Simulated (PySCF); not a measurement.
**From one method to the next for SO (triplet)**

Starting from one script, swap the method and compare what comes out for SO (triplet).

Method: each script names its method and basis; program: PySCF 2.14.0.

4 further runs of the same task are left out: 4 that didn't finish.

## 1. The system as given

SO (triplet): 2 atoms, charge 0, spin multiplicity 3.

Bond lengths: S1–O2 1.823 Å.

## 2. The run that the others are compared with

Input file input.py:

```python
from pyscf import gto, scf, mp

mol = gto.M(
    atom='S 0 0 0; O 0 0 1.823',
    basis='ano-rcc-vdzp',
    charge=0,
    spin=2,
    symmetry=True,
    verbose=4,
)
mf = scf.UHF(mol)
mf = mf.sfx2c1e()
mf = mf.newton()
mf.kernel()
mp.MP2(mf, frozen=6).kernel()
mf.dip_moment()
print('orbital energies (hartree):', [e[max(0, n-3):n+3].round(4) for e, n in zip(mf.mo_energy, mol.nelec)])
```

The run is started by

```console
$ python input.py
```

The log of the run:

```text
[lines on the frontier levels of each cycle are left out]
PySCF version 2.14.0

[INPUT] verbose = 4
[INPUT] num. atoms = 2
[INPUT] num. electrons = 24
[INPUT] charge = 0
[INPUT] spin (= nelec alpha-beta = 2S) = 2
[INPUT] symmetry True subgroup None
[INPUT] Mole.unit = angstrom
[INPUT] Symbol           X                Y                Z      unit          X                Y                Z       unit  Magmom
[INPUT]  1 S      0.000000000000   0.000000000000   0.000000000000 AA    0.000000000000   0.000000000000   0.000000000000 Bohr   0.0
[INPUT]  2 O      0.000000000000   0.000000000000   1.823000000000 AA    0.000000000000   0.000000000000   3.444970725082 Bohr   0.0

nuclear repulsion = 37.155613273593
point group symmetry = Coov
symmetry origin: [0.         0.         1.14832358]
symmetry axis x: [1. 0. 0.]
symmetry axis y: [0. 1. 0.]
symmetry axis z: [0. 0. 1.]
num. orbitals of irrep A1 = 14
num. orbitals of irrep E1x = 7
num. orbitals of irrep E1y = 7
num. orbitals of irrep E2x = 2
num. orbitals of irrep E2y = 2
number of shells = 6
number of NR pGTOs = 139
number of NR cGTOs = 32
basis = ano-rcc-vdzp
ecp = {}
Freeze 0 electrons in irreps []
    24 free electrons in irreps A1 E1x E1y E2x E2y

******** <class 'pyscf.soscf.newton_ah.SecondOrdersfX2C1eSymAdaptedUHF'> ********
method = SecondOrdersfX2C1eSymAdaptedUHF
initial guess = minao
damping factor = 0
level_shift factor = 0
DIIS = <class 'pyscf.scf.diis.CDIIS'>
diis_start_cycle = 1
diis_space = 8
diis_damp = 0
SCF conv_tol = 1e-09
SCF conv_tol_grad = None
SCF max_cycles = 50
direct_scf = True
direct_scf_tol = 1e-13
number electrons alpha = 13  beta = 11

******** <class 'pyscf.x2c.sfx2c1e.SpinFreeX2CHelper'> ********
approx = 1e
xuncontract = 1
******** <class 'pyscf.x2c.sfx2c1e.sfX2C1eSymAdaptedUHF'> Newton solver flags ********
SCF tol = 1e-09
conv_tol_grad = None
max. SCF cycles = 50
direct_scf = True
direct_scf_tol = 1e-13
max_cycle_inner = 12
max_stepsize = 0.05
ah_start_tol = 1e+09
ah_level_shift = 0
ah_conv_tol = 1e-12
ah_lindep = 1e-14
ah_start_cycle = 1
ah_max_cycle = 40
ah_grad_trust_region = 2.5
kf_interval = 4
kf_trust_region = 5
canonicalization = True
Set conv_tol_grad to 3.16228e-05

Initial guess E= -473.321419650099  |g|= 0.426717
macro= 0  E= -473.439788944211  delta_E= -0.118369  |g|= 0.0840978  4 KF 20 JK
macro= 1  E= -473.446621503422  delta_E= -0.00683256  |g|= 0.0501238  2 KF 8 JK
macro= 2  E= -473.448873663021  delta_E= -0.00225216  |g|= 0.00107206  4 KF 15 JK
macro= 3  E= -473.448875882851  delta_E= -2.21983e-06  |g|= 0.000107694  2 KF 12 JK
macro= 4  E= -473.448875882851  delta_E= 1.7053e-13  |g|= 5.35143e-06  1 KF 2 JK
Canonicalize SCF orbitals
macro X = 5  E=-473.448875882851  |g|= 5.35143e-06  total 14 KF 63 JK
converged SCF energy = -473.448875882851  <S^2> = 2.1262255  2S+1 = 3.0830021

******** <class 'pyscf.mp.ump2.UMP2'> ********
nocc = (np.int64(7), np.int64(5)), nmo = (26, 26)
frozen orbitals 6
E(UMP2) = -473.753448238761  E_corr = -0.304572355909802
E(SCS-UMP2) = -473.73056131896  E_corr = -0.281685436108489
E_corr(same-spin) = -0.0966939126730086
E_corr(oppo-spin) = -0.207878443236794
Dipole moment(X, Y, Z, Debye): -0.00000, -0.00000, -0.98882
orbital energies (hartree): [array([-0.6613, -0.4432, -0.4432,  0.0476,  0.3452,  0.3452]), array([-0.5509, -0.3996, -0.3996, -0.0036, -0.0036,  0.0769])]
```

Run time: 1.8 s. Hardware: 1 thread, shared host.

Base result: E(SCF) = -473.448876 Eh, 5 macro-iterations, E(MP2) − E(SCF) = -0.30457 Eh, ⟨S²⟩ = 2.126, μ = 0.99 D (of the SCF density).

The bond length is a typed value, not an optimised one. The triplet is typed in the script; nothing here shows that it is the ground state.

## 3. Frequency run

Run 1 changes step after the SCF: mp2 → frequency.

input.py, as its differences from that of step 2:

```diff
@@ -1,2 +1,3 @@
-from pyscf import gto, scf, mp
+from pyscf import gto, scf
+from pyscf.hessian import thermo
 
@@ -14,3 +15,4 @@
 mf.kernel()
-mp.MP2(mf, frozen=6).kernel()
+hess = mf.Hessian().kernel()
+print('wavenumber (cm^-1) =', thermo.harmonic_analysis(mol, hess)['freq_wavenumber'].round(1))
 mf.dip_moment()
```

The run is started by

```console
$ python input.py
```

The log of the run:

```text
[lines on the frontier levels of each cycle are left out]
PySCF version 2.14.0

[INPUT] verbose = 4
[INPUT] num. atoms = 2
[INPUT] num. electrons = 24
[INPUT] charge = 0
[INPUT] spin (= nelec alpha-beta = 2S) = 2
[INPUT] symmetry True subgroup None
[INPUT] Mole.unit = angstrom
[INPUT] Symbol           X                Y                Z      unit          X                Y                Z       unit  Magmom
[INPUT]  1 S      0.000000000000   0.000000000000   0.000000000000 AA    0.000000000000   0.000000000000   0.000000000000 Bohr   0.0
[INPUT]  2 O      0.000000000000   0.000000000000   1.823000000000 AA    0.000000000000   0.000000000000   3.444970725082 Bohr   0.0

nuclear repulsion = 37.155613273593
point group symmetry = Coov
symmetry origin: [0.         0.         1.14832358]
symmetry axis x: [1. 0. 0.]
symmetry axis y: [0. 1. 0.]
symmetry axis z: [0. 0. 1.]
num. orbitals of irrep A1 = 14
num. orbitals of irrep E1x = 7
num. orbitals of irrep E1y = 7
num. orbitals of irrep E2x = 2
num. orbitals of irrep E2y = 2
number of shells = 6
number of NR pGTOs = 139
number of NR cGTOs = 32
basis = ano-rcc-vdzp
ecp = {}
Freeze 0 electrons in irreps []
    24 free electrons in irreps A1 E1x E1y E2x E2y

******** <class 'pyscf.soscf.newton_ah.SecondOrdersfX2C1eSymAdaptedUHF'> ********
method = SecondOrdersfX2C1eSymAdaptedUHF
initial guess = minao
damping factor = 0
level_shift factor = 0
DIIS = <class 'pyscf.scf.diis.CDIIS'>
diis_start_cycle = 1
diis_space = 8
diis_damp = 0
SCF conv_tol = 1e-09
SCF conv_tol_grad = None
SCF max_cycles = 50
direct_scf = True
direct_scf_tol = 1e-13
number electrons alpha = 13  beta = 11

******** <class 'pyscf.x2c.sfx2c1e.SpinFreeX2CHelper'> ********
approx = 1e
xuncontract = 1
******** <class 'pyscf.x2c.sfx2c1e.sfX2C1eSymAdaptedUHF'> Newton solver flags ********
SCF tol = 1e-09
conv_tol_grad = None
max. SCF cycles = 50
direct_scf = True
direct_scf_tol = 1e-13
max_cycle_inner = 12
max_stepsize = 0.05
ah_start_tol = 1e+09
ah_level_shift = 0
ah_conv_tol = 1e-12
ah_lindep = 1e-14
ah_start_cycle = 1
ah_max_cycle = 40
ah_grad_trust_region = 2.5
kf_interval = 4
kf_trust_region = 5
canonicalization = True
Set conv_tol_grad to 3.16228e-05

Initial guess E= -473.321419650099  |g|= 0.426717
macro= 0  E= -473.439788944211  delta_E= -0.118369  |g|= 0.0840978  4 KF 20 JK
macro= 1  E= -473.446621503422  delta_E= -0.00683256  |g|= 0.0501238  2 KF 8 JK
macro= 2  E= -473.448873663021  delta_E= -0.00225216  |g|= 0.00107206  4 KF 15 JK
macro= 3  E= -473.448875882851  delta_E= -2.21983e-06  |g|= 0.000107694  2 KF 12 JK
macro= 4  E= -473.448875882851  delta_E= 1.7053e-13  |g|= 5.35143e-06  1 KF 2 JK
Canonicalize SCF orbitals
macro X = 5  E=-473.448875882851  |g|= 5.35143e-06  total 14 KF 63 JK
converged SCF energy = -473.448875882851  <S^2> = 2.1262255  2S+1 = 3.0830021
wavenumber (cm^-1) = [0.+753.2j]
Dipole moment(X, Y, Z, Debye): -0.00000, -0.00000, -0.98882
orbital energies (hartree): [array([-0.6613, -0.4432, -0.4432,  0.0476,  0.3452,  0.3452]), array([-0.5509, -0.3996, -0.3996, -0.0036, -0.0036,  0.0769])]
```

It took 35 s on 1 thread, shared host.

Result: E(SCF) = -473.448876 Eh (no change), 5 macro-iterations, ⟨S²⟩ = 2.126, μ = 0.99 D.

The bond length is a typed value, not an optimised one, so the wavenumber is not that of the minimum.

## 4. Mn15 (UKS)

Run 2 changes functional: none (Hartree–Fock) → mn15; SCF type: UHF → UKS; step after the SCF: mp2 → analyze.

Input file input.py:

```python
from pyscf import gto, dft

mol = gto.M(
    atom='S 0 0 0; O 0 0 1.823',
    basis='ano-rcc-vdzp',
    charge=0,
    spin=2,
    symmetry=True,
    verbose=4,
)
mf = dft.UKS(mol, xc='mn15')
mf = mf.sfx2c1e()
mf = mf.newton()
mf.kernel()
mf.analyze()
print('orbital energies (hartree):', [e[max(0, n-3):n+3].round(4) for e, n in zip(mf.mo_energy, mol.nelec)])
```

The run is started by

```console
$ python input.py
```

The log of the run:

```text
[lines on the frontier levels of each cycle are left out]
PySCF version 2.14.0

[INPUT] verbose = 4
[INPUT] num. atoms = 2
[INPUT] num. electrons = 24
[INPUT] charge = 0
[INPUT] spin (= nelec alpha-beta = 2S) = 2
[INPUT] symmetry True subgroup None
[INPUT] Mole.unit = angstrom
[INPUT] Symbol           X                Y                Z      unit          X                Y                Z       unit  Magmom
[INPUT]  1 S      0.000000000000   0.000000000000   0.000000000000 AA    0.000000000000   0.000000000000   0.000000000000 Bohr   0.0
[INPUT]  2 O      0.000000000000   0.000000000000   1.823000000000 AA    0.000000000000   0.000000000000   3.444970725082 Bohr   0.0

nuclear repulsion = 37.155613273593
point group symmetry = Coov
symmetry origin: [0.         0.         1.14832358]
symmetry axis x: [1. 0. 0.]
symmetry axis y: [0. 1. 0.]
symmetry axis z: [0. 0. 1.]
num. orbitals of irrep A1 = 14
num. orbitals of irrep E1x = 7
num. orbitals of irrep E1y = 7
num. orbitals of irrep E2x = 2
num. orbitals of irrep E2y = 2
number of shells = 6
number of NR pGTOs = 139
number of NR cGTOs = 32
basis = ano-rcc-vdzp
ecp = {}
Freeze 0 electrons in irreps []
    24 free electrons in irreps A1 E1x E1y E2x E2y

******** <class 'pyscf.soscf.newton_ah.SecondOrdersfX2C1eSymAdaptedUKS'> ********
method = SecondOrdersfX2C1eSymAdaptedUKS
initial guess = minao
damping factor = 0
level_shift factor = 0
DIIS = <class 'pyscf.scf.diis.CDIIS'>
diis_start_cycle = 1
diis_space = 8
diis_damp = 0
SCF conv_tol = 1e-09
SCF conv_tol_grad = None
SCF max_cycles = 50
direct_scf = True
direct_scf_tol = 1e-13
number electrons alpha = 13  beta = 11
XC library pyscf.dft.libxc version 7.0.0
    S. Lehtola, C. Steigemann, M. J.T. Oliveira, and M. A.L. Marques.,  SoftwareX 7, 1–5 (2018)
XC functionals = mn15
    H. S. Yu, X. He, S. L. Li, and D. G. Truhlar.,  Chem. Sci. 7, 5032-5051 (2016)
    H. S. Yu, X. He, S. L. Li, and D. G. Truhlar.,  Chem. Sci. 7, 5032-5051 (2016)
radial grids:
    Treutler-Ahlrichs [JCP 102, 346 (1995); DOI:10.1063/1.469408] (M4) radial grids

becke partition: Becke, JCP 88, 2547 (1988); DOI:10.1063/1.454033
pruning grids: <function nwchem_prune>
grids dens level: 3
symmetrized grids: True
atomic radii adjust function: <function treutler_atomic_radii_adjust>
small_rho_cutoff = 0

******** <class 'pyscf.x2c.sfx2c1e.SpinFreeX2CHelper'> ********
approx = 1e
xuncontract = 1
******** <class 'pyscf.x2c.sfx2c1e.sfX2C1eSymAdaptedUKS'> Newton solver flags ********
SCF tol = 1e-09
conv_tol_grad = None
max. SCF cycles = 50
direct_scf = True
direct_scf_tol = 1e-13
max_cycle_inner = 12
max_stepsize = 0.05
ah_start_tol = 1e+09
ah_level_shift = 0
ah_conv_tol = 1e-12
ah_lindep = 1e-14
ah_start_cycle = 1
ah_max_cycle = 40
ah_grad_trust_region = 2.5
kf_interval = 4
kf_trust_region = 5
canonicalization = True
Set conv_tol_grad to 3.16228e-05
tot grids = 32968

Initial guess E= -474.265653627446  |g|= 0.562505
macro= 0  E= -474.436037794909  delta_E= -0.170384  |g|= 0.17331  3 KF 12 JK
macro= 1  E= -474.439540926008  delta_E= -0.00350313  |g|= 2.63335e-05  4 KF 14 JK
macro= 2  E= -474.439540926008  delta_E= -5.11591e-13  |g|= 9.10729e-06  1 KF 2 JK
Canonicalize SCF orbitals
macro X = 3  E=-474.439540926008  |g|= 9.10729e-06  total 9 KF 32 JK
converged SCF energy = -474.439540926008  <S^2> = 2.0098535  2S+1 = 3.0065618

WARN: Orbital degeneracy broken

**** SCF Summaries ****
Total Energy =                        -474.439540926008306
Nuclear Repulsion Energy =              37.155613273592984
One-electron Energy =                 -728.197716717547337
Two-electron Energy =                  216.602562517946069
Two-electron Coulomb Energy =          250.720280237863193
DFT Exchange-Correlation Energy =      -34.117717719917110
TODO: total wave-function symmetry for Coov
alpha occupancy for each irrep:     A1  E1x  E1y  E2x  E2y
                                     7    3    3    0    0
beta  occupancy for each irrep:     A1  E1x  E1y  E2x  E2y
                                     7    2    2    0    0
**** MO energy ****
alpha MO #1 (A1 #1), energy= -88.3214125906251 occ= 1
alpha MO #2 (A1 #2), energy= -18.9643492179183 occ= 1
alpha MO #3 (A1 #3), energy= -7.85927654074303 occ= 1
alpha MO #4 (A1 #4), energy= -6.00743846963605 occ= 1
alpha MO #5 (E1x #1), energy= -5.99979699490052 occ= 1
alpha MO #6 (E1y #1), energy= -5.99979699488774 occ= 1
alpha MO #7 (A1 #5), energy= -1.03791530314051 occ= 1
alpha MO #8 (A1 #6), energy= -0.75490684086845 occ= 1
alpha MO #9 (A1 #7), energy= -0.473099341768167 occ= 1
alpha MO #10 (E1x #2), energy= -0.458652328988339 occ= 1
alpha MO #11 (E1y #2), energy= -0.458652328981193 occ= 1
alpha MO #12 (E1x #3), energy= -0.341815517705166 occ= 1
alpha MO #13 (E1y #3), energy= -0.34181551769379 occ= 1
alpha MO #14 (A1 #8), energy= -0.061015688539993 occ= 0
alpha MO #15 (E1x #4), energy= 0.236199755251056 occ= 0
alpha MO #16 (E1y #4), energy= 0.236199755239046 occ= 0
alpha MO #17 (A1 #9), energy= 0.239960288986532 occ= 0
alpha MO #18 (A1 #10), energy= 0.30369331013481 occ= 0
alpha MO #19 (E2x #1), energy= 0.352414077841319 occ= 0
alpha MO #20 (E2y #1), energy= 0.352414691828067 occ= 0
alpha MO #21 (E1x #5), energy= 0.360759074677502 occ= 0
alpha MO #22 (E1y #5), energy= 0.36075907467834 occ= 0
alpha MO #23 (A1 #11), energy= 0.447360375592143 occ= 0
alpha MO #24 (E1x #6), energy= 0.587590484022291 occ= 0
alpha MO #25 (E1y #6), energy= 0.587590484019783 occ= 0
alpha MO #26 (A1 #12), energy= 0.664640877764355 occ= 0
alpha MO #27 (A1 #13), energy= 1.39696484930416 occ= 0
alpha MO #28 (E2x #2), energy= 1.83615064304457 occ= 0
alpha MO #29 (E2y #2), energy= 1.83615678723952 occ= 0
alpha MO #30 (E1x #7), energy= 2.00392173803146 occ= 0
alpha MO #31 (E1y #7), energy= 2.00392173801802 occ= 0
alpha MO #32 (A1 #14), energy= 2.34888217066331 occ= 0
beta  MO #1 (A1 #1), energy= -88.3159635174651 occ= 1
beta  MO #2 (A1 #2), energy= -18.9449720851296 occ= 1
beta  MO #3 (A1 #3), energy= -7.85362248176844 occ= 1
beta  MO #4 (A1 #4), energy= -6.00403733710655 occ= 1
beta  MO #5 (E1x #1), energy= -5.99213898551812 occ= 1
beta  MO #6 (E1y #1), energy= -5.99213898550533 occ= 1
beta  MO #7 (A1 #5), energy= -0.990046551817929 occ= 1
beta  MO #8 (A1 #6), energy= -0.703759601475297 occ= 1
beta  MO #9 (A1 #7), energy= -0.436991667030765 occ= 1
beta  MO #10 (E1x #2), energy= -0.368818405933842 occ= 1
beta  MO #11 (E1y #2), energy= -0.368818405927145 occ= 1
beta  MO #12 (E1x #3), energy= -0.147171444640816 occ= 0
beta  MO #13 (E1y #3), energy= -0.147171444629545 occ= 0
beta  MO #14 (A1 #8), energy= -0.0338076525902116 occ= 0
beta  MO #15 (A1 #9), energy= 0.250978919480543 occ= 0
beta  MO #16 (E1x #4), energy= 0.266360287492875 occ= 0
beta  MO #17 (E1y #4), energy= 0.266360287482175 occ= 0
beta  MO #18 (A1 #10), energy= 0.326019204149577 occ= 0
beta  MO #19 (E1x #5), energy= 0.407247098775897 occ= 0
beta  MO #20 (E1y #5), energy= 0.407247098776343 occ= 0
beta  MO #21 (E2x #1), energy= 0.412225019576417 occ= 0
beta  MO #22 (E2y #1), energy= 0.41222776032596 occ= 0
beta  MO #23 (A1 #11), energy= 0.460128422961919 occ= 0
beta  MO #24 (E1x #6), energy= 0.626047633089976 occ= 0
beta  MO #25 (E1y #6), energy= 0.626047633087082 occ= 0
beta  MO #26 (A1 #12), energy= 0.683904260152125 occ= 0
beta  MO #27 (A1 #13), energy= 1.42773021420393 occ= 0
beta  MO #28 (E2x #2), energy= 1.88794573849842 occ= 0
beta  MO #29 (E2y #2), energy= 1.8879463384367 occ= 0
beta  MO #30 (E1x #7), energy= 2.03252920946727 occ= 0
beta  MO #31 (E1y #7), energy= 2.03252920945384 occ= 0
beta  MO #32 (A1 #14), energy= 2.36154540158961 occ= 0
 ** Mulliken pop alpha/beta on meta-lowdin orthogonal AOs **
 ** Mulliken pop       alpha | beta **
pop of  0 S 1s        1.00000 | 1.00000
pop of  0 S 2s        0.99978 | 0.99980
pop of  0 S 3s        0.95393 | 0.95400
pop of  0 S 4s        0.00251 | 0.00259
pop of  0 S 2px       0.99999 | 0.99995
pop of  0 S 2py       0.99999 | 0.99995
pop of  0 S 2pz       0.99994 | 0.99995
pop of  0 S 3px       0.99676 | 0.44228
pop of  0 S 3py       0.99676 | 0.44228
pop of  0 S 3pz       0.41395 | 0.42825
pop of  0 S 4px       0.00233 | 0.00032
pop of  0 S 4py       0.00233 | 0.00032
pop of  0 S 4pz       0.00624 | 0.00592
pop of  0 S 3dxy      0.00000 | 0.00000
pop of  0 S 3dyz      0.00429 | 0.00518
pop of  0 S 3dz^2     0.00516 | 0.00532
pop of  0 S 3dxz      0.00429 | 0.00518
pop of  0 S 3dx2-y2    0.00000 | 0.00000
pop of  1 O 1s        0.99995 | 0.99996
pop of  1 O 2s        0.95974 | 0.95781
pop of  1 O 3s        0.00132 | 0.00149
pop of  1 O 2px       0.99505 | 0.55068
pop of  1 O 2py       0.99505 | 0.55068
pop of  1 O 2pz       0.65482 | 0.64262
pop of  1 O 3px       0.00098 | 0.00071
pop of  1 O 3py       0.00098 | 0.00071
pop of  1 O 3pz       0.00080 | 0.00041
pop of  1 O 3dxy      0.00000 | 0.00000
pop of  1 O 3dyz      0.00059 | 0.00087
pop of  1 O 3dz^2     0.00188 | 0.00189
pop of  1 O 3dxz      0.00059 | 0.00087
pop of  1 O 3dx2-y2    0.00000 | 0.00000
In total            13.00000 | 11.00000
 ** Mulliken atomic charges   ( Nelec_alpha | Nelec_beta ) **
charge of  0S =      0.32046  (     8.38827      7.29128 )
charge of  1O =     -0.32046  (     4.61173      3.70872 )
Dipole moment(X, Y, Z, Debye): -0.00000, -0.00000, -2.06490
orbital energies (hartree): [array([-0.4587, -0.3418, -0.3418, -0.061 ,  0.2362,  0.2362]), array([-0.437 , -0.3688, -0.3688, -0.1472, -0.1472, -0.0338])]
```

Wall time 8.3 s (1 thread, shared host).

Result: E(SCF) = -474.439541 Eh, 3 macro-iterations, ⟨S²⟩ = 2.010, μ = 2.06 D.

(Continued in part 2 of 3.)
